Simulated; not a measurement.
# BH3 (singlet): one geometry, many settings at scale of all distances = 1.750, part 2 of 2

Gaussian basis; the settings change from run to run. The steps go on from the part before.

### 7 CCSDT(Q) on UHF/cc-pVDZ

in.yaml

```yaml
crystal:
  periodic: [false, false, false]
  atoms:
    - {symbol: B, position_ang: [0.000000, 0.000000, 0.000000]}
    - {symbol: H, position_ang: [2.088409, 0.025472, -0.000451]}
    - {symbol: H, position_ang: [-1.066265, 1.795872, -0.004965]}
    - {symbol: H, position_ang: [-1.022144, -1.821344, 0.005416]}
basis:
  gaussian: {orbitals: cc-pVDZ}
magnetization: {spin_polarized: true, initial_magnetization: 0}
correlation: {method: ccsdt_q, electrons: all, diis_vectors: 4}
accuracy: high
output: {forces: true}
```

The run is started by

```sh
dft run in.yaml --threads 1 --pin off --events-out ev --progress --plain --max-ram 2393MiB
```

The log of the run:

```text
Functional definition: HF
  name "HF"
  cite "Fock, Z. Phys. 61, 126 (1930) doi:10.1007/BF01340294"
  parent pbe
  exchange = exact_x
  correlation = 0
567 factors; integrals over basis functions are off by at most 2.7e-9 eV
mean field evaluation 1: about -707.2057 eV, gradient 7.0e0 eV
mean field evaluation 2: about -707.2058 eV, gradient 7.0e0 eV
mean field evaluation 4: about -708.0648 eV, gradient 1.2e0 eV
mean field evaluation 8: about -708.1071 eV, gradient 2.4e-4 eV
mean field evaluation 16: about -708.3484 eV, gradient 1.6e0 eV
mean field evaluation 32: about -709.4389 eV, gradient 4.5e-4 eV
mean field evaluation 64: about -709.4389 eV, gradient 5.6e-3 eV
mean field evaluation 96: about -709.3198 eV, gradient 1.7e0 eV
mean field evaluation 128: about -708.1476 eV, gradient 3.8e0 eV
mean field evaluation 160: about -707.9707 eV, gradient 2.5e0 eV
mean field evaluation 192: about -708.6045 eV, gradient 2.3e0 eV
mean field evaluation 224: about -701.9116 eV, gradient 6.1e0 eV
mean field evaluation 256: about -707.1949 eV, gradient 3.8e-2 eV
mean field evaluation 288: about -704.5469 eV, gradient 1.4e0 eV
mean field evaluation 320: about -708.3926 eV, gradient 1.1e-1 eV
mean field evaluation 352: about -706.2271 eV, gradient 6.3e0 eV
mean field evaluation 384: about -708.3951 eV, gradient 9.4e-3 eV
mean field -709.43893067 eV, -26.0713998272 hartree, gradient 1.3e-8 eV, S^2 1.388413; 19 other end points of the search recorded, 0 dependent functions left out
determinant -709.43893067 eV, -26.0713998272 hartree, with singles and doubles -712.54875179 eV, -26.1856836453 hartree
determinant -708.39490276 eV, -26.0330325090 hartree, with singles and doubles -712.99333590 eV, -26.2020218099 hartree
determinant -708.39262120 eV, -26.0329486633 hartree, with singles and doubles -710.36273369 eV, -26.1053489620 hartree
determinant -707.50565820 eV, -26.0003533744 hartree, with singles and doubles -710.37011917 eV, -26.1056203735 hartree
determinant -707.19494880 eV, -25.9889350146 hartree, with singles and doubles -709.64264387 eV, -26.0788861490 hartree
determinant -709.43893067 eV, -26.0713998272 hartree, with singles and doubles -712.59429067 eV, -26.1873571683 hartree
determinant -709.43893067 eV, -26.0713998272 hartree, with singles and doubles -712.70031210 eV, -26.1912533840 hartree
determinant -708.39490276 eV, -26.0330325090 hartree, with singles and doubles -712.84241324 eV, -26.1964755045 hartree
determinant -708.39262120 eV, -26.0329486633 hartree, with singles and doubles -710.41737525 eV, -26.1073570022 hartree
determinant -707.50565820 eV, -26.0003533744 hartree, with singles and doubles -710.39009160 eV, -26.1063543466 hartree
determinant -707.19494880 eV, -25.9889350146 hartree, with singles and doubles -709.43264912 eV, -26.0711689845 hartree
determinant -709.14693197 eV, -26.0606690727 hartree, with singles and doubles -712.63294990 eV, -26.1887778689 hartree
determinant -709.14693197 eV, -26.0606690727 hartree, with singles and doubles -712.71172942 eV, -26.1916729628 hartree
determinant -708.35918553 eV, -26.0317199250 hartree, with singles and doubles -712.80653511 eV, -26.1951570078 hartree
determinant -708.10711211 eV, -26.0224563976 hartree, with singles and doubles -712.82033902 eV, -26.1956642918 hartree
reference -709.43893067 eV, -26.0713998272 hartree; 4, 4 occupied and 25, 25 virtual orbitals, 567 factors
second order -1.50895008 eV of doubles, -0.00000000 eV of singles
cycle   1  -1.96025907 eV  change   -4.5e-1 eV  update   9.4e-2
cycle   2  -2.54214384 eV  change   -5.8e-1 eV  update   7.3e-2
cycle   3  -2.84595496 eV  change   -3.0e-1 eV  update   5.5e-2
cycle   4  -3.15435224 eV  change   -3.1e-1 eV  update   4.3e-2
cycle   5  -3.38801864 eV  change   -2.3e-1 eV  update   3.3e-2
cycle   6  -3.49349031 eV  change   -1.1e-1 eV  update   2.3e-2
cycle   7  -3.60512564 eV  change   -1.1e-1 eV  update   1.7e-2
cycle   8  -3.64294613 eV  change   -3.8e-2 eV  update   1.1e-2
cycle   9  -3.68671695 eV  change   -4.4e-2 eV  update   7.5e-3
cycle  10  -3.70178012 eV  change   -1.5e-2 eV  update   4.5e-3
cycle  11  -3.70828652 eV  change   -6.5e-3 eV  update   3.0e-3
cycle  12  -3.70607327 eV  change    2.2e-3 eV  update   1.9e-3
cycle  13  -3.70364117 eV  change    2.4e-3 eV  update   1.0e-3
cycle  14  -3.70210511 eV  change    1.5e-3 eV  update   6.7e-4
cycle  15  -3.70205386 eV  change    5.1e-5 eV  update   4.6e-4
cycle  16  -3.70248580 eV  change   -4.3e-4 eV  update   2.9e-4
cycle  17  -3.70288409 eV  change   -4.0e-4 eV  update   2.0e-4
cycle  18  -3.70284279 eV  change    4.1e-5 eV  update   1.4e-4
cycle  19  -3.70257995 eV  change    2.6e-4 eV  update   1.1e-4
cycle  20  -3.70217810 eV  change    4.0e-4 eV  update   9.0e-5
cycle  21  -3.70195917 eV  change    2.2e-4 eV  update   6.1e-5
cycle  22  -3.70186825 eV  change    9.1e-5 eV  update   4.2e-5
cycle  23  -3.70181505 eV  change    5.3e-5 eV  update   2.8e-5
cycle  24  -3.70177206 eV  change    4.3e-5 eV  update   1.9e-5
cycle  25  -3.70169635 eV  change    7.6e-5 eV  update   1.5e-5
cycle  26  -3.70165727 eV  change    3.9e-5 eV  update   1.0e-5
cycle  27  -3.70163638 eV  change    2.1e-5 eV  update   7.5e-6
cycle  28  -3.70163426 eV  change    2.1e-6 eV  update   5.2e-6
cycle  29  -3.70164121 eV  change   -6.9e-6 eV  update   3.5e-6
cycle  30  -3.70164848 eV  change   -7.3e-6 eV  update   2.4e-6
cycle  31  -3.70165371 eV  change   -5.2e-6 eV  update   1.5e-6
cycle  32  -3.70165716 eV  change   -3.4e-6 eV  update   9.3e-7
cycle  33  -3.70165942 eV  change   -2.3e-6 eV  update   5.4e-7
cycle  34  -3.70166074 eV  change   -1.3e-6 eV  update   3.4e-7
cycle  35  -3.70166179 eV  change   -1.0e-6 eV  update   2.3e-7
cycle  36  -3.70166224 eV  change   -4.6e-7 eV  update   1.7e-7
cycle  37  -3.70166268 eV  change   -4.4e-7 eV  update   1.3e-7
cycle  38  -3.70166312 eV  change   -4.4e-7 eV  update   1.0e-7
cycle  39  -3.70166341 eV  change   -2.9e-7 eV  update   8.7e-8
cycle  40  -3.70166340 eV  change    1.4e-8 eV  update   8.4e-8
cycle  41  -3.70166354 eV  change   -1.4e-7 eV  update   5.4e-8
cycle  42  -3.70166372 eV  change   -1.8e-7 eV  update   3.8e-8
cycle  43  -3.70166381 eV  change   -9.3e-8 eV  update   2.4e-8
cycle  44  -3.70166382 eV  change   -9.0e-9 eV  update   1.6e-8
cycle  45  -3.70166381 eV  change    1.4e-8 eV  update   8.4e-9
cycle  46  -3.70166379 eV  change    2.0e-8 eV  update   4.8e-9
cycle  47  -3.70166378 eV  change    5.8e-9 eV  update   2.6e-9
cycle  48  -3.70166378 eV  change    2.2e-9 eV  update   1.4e-9
cycle  49  -3.70166378 eV  change   8.8e-10 eV  update  7.1e-10
perturbative correction -0.04053004 eV, -0.0014894513 hartree
the calculation of the forces begins
WARN: the results are in doubt because the forces break the atoms' symmetry
Total energy: -713.18112449 eV, -26.2089229133 hartree
Atom 0 at     0.000000     0.000000     0.000000 Å, force    -0.028483     0.047975    -0.000133 eV/Å
Atom 1 at     2.088409     0.025472    -0.000451 Å, force    -2.568347    -0.027862     0.000545 eV/Å
Atom 2 at    -1.066265     1.795872    -0.004965 Å, force     1.342829    -2.261678     0.006253 eV/Å
Atom 3 at    -1.022144    -1.821344     0.005416 Å, force     1.254002     2.241565    -0.006665 eV/Å
Dipole moment:     0.005530    -0.009313     0.000026 e Å
In doubt: the forces break the atoms' symmetry
```

It took 51 s on 1 thread of Arm Neoverse V2, shared host; peak memory 0.73 GiB.

From the report: ⟨S²⟩ of the determinant 1.388 (pure singlet: 0.00); correlation -3.7422 eV; T1 0.171; largest double amplitude 0.30. The determinant is far from a pure spin state, so its energy mixes those of several spin states (harmless only where they are near-degenerate, as at dissociation). Mind the lines of doubt at the end of the log.

### 8 The runs in one table

 † marks a result that the program doubts.

| level | correlated | functions | energy (eV) | time |
| --- | --- | --- | --- | --- |
| CISD/cc-pVTZ-DK | outside noble gas | 72 | -713.0263 | 1.1 s |
| BCCD(T)/cc-pVDZ (beside a point charge, on PBE0 orbitals) † | all | 29 | -713.1057 | 0.42 s |
| NEVPT2(2,6)/cc-pVDZ | all | 29 | -711.3780 | 0.66 s |
| HF/6-31G* (beside a point charge) |  | 21 | -709.3762 | 0.15 s |
| MRCISD+Q(6,7)/cc-pVDZ (excited root 2 of an average) | valence | 29 | -710.5606 | 4.3 s |
| CCSDT(Q) on UHF/cc-pVDZ † | all | 29 | -713.1811 | 51 s |

### 9 Results

The summary covers parts 1 to 2.

```
quantity                                      value
    runs                                          6
quickest  HF/6-31G* (beside a point charge), 0.15 s
 slowest            CCSDT(Q) on UHF/cc-pVDZ †, 51 s
```

Total energies in different bases, with other cores or another treatment of relativity can't be set against each other. CCSDT(Q) on UHF/cc-pVDZ † took 340 times as long as HF/6-31G* (beside a point charge); the jobs differ in more than the method.
